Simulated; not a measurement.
## Enthalpy of formation of some main-group oxides

Method: r²SCAN in the unnamed code (PAW). References are measured values at room or unstated temperature, uncorrected unless marked, so that the deviations hold thermal and zero-point effects besides the level's error.

Values in eV/atom.

```csv
solid,reference,r²SCAN,deviation (eV/atom)
stishovite (SiO2),-3.029,-2.879,+0.150
"CdCO3 (R-3c, No. 167)",-1.556,-1.508,+0.048
rutile PbO2,-0.948,-0.963,-0.015
"NaIO3 (Pnma, No. 62)",-0.999,-0.956,+0.043
"BiOCl (P4/nmm, No. 129)",-1.268,-1.415,-0.147
rock-salt SrO,-3.068,-2.979,+0.089
```

Over these 6 solids the mean deviation is +0.028 eV/atom, the mean absolute deviation 0.082 eV/atom (median 0.069 eV/atom), and the worst case stishovite (SiO2) at +0.150 eV/atom; the value is above the reference in 4 of 6 cases.

Spin–orbit coupling is left out, also for the solids with elements from indium on (rutile PbO2, NaIO3, BiOCl); its size isn't shown.

Formation is from the elements' reference phases, gases as molecules.

Differences are worked out from the printed values.

The solid named is at each level's own relaxed cell; a reference phase can be a single point on another level's cell. Caveats: the relaxation could not lower the start's symmetry, so the cell can be a saddle point above a distorted one (NaIO3). The unnamed code's density-functional and Hartree–Fock values are scalar-relativistic unless marked +SOC, with PAW data made under PBE.

Not in this set, of the main-group oxides with a reference value in our tables and a result at some level: 35 for a reference of another kind, counted apart; 21 for no value at r²SCAN (not run, a failed fit, an unstable or unbound cell, or a value held back for tests); 3 for a run that failed a test (r²SCAN). These can be a level's best or worst cases. At least 46 more with a reference value are held back for tests. Solids without a released value at any level aren't counted. Sums of energies from LAMMPS, tight-binding programs and other DFT programs aren't taken. Most layered and molecular crystals are counted apart, but BiOCl, which is layered with weakly bound chlorine sheets, is kept here.

References as tabulated in the CRC Handbook; Friedrich et al. (2018), arXiv:1811.08952; Holland et al. (2018), doi:10.1093/petrology/egy048.

The unnamed code is a program for electronic structure.
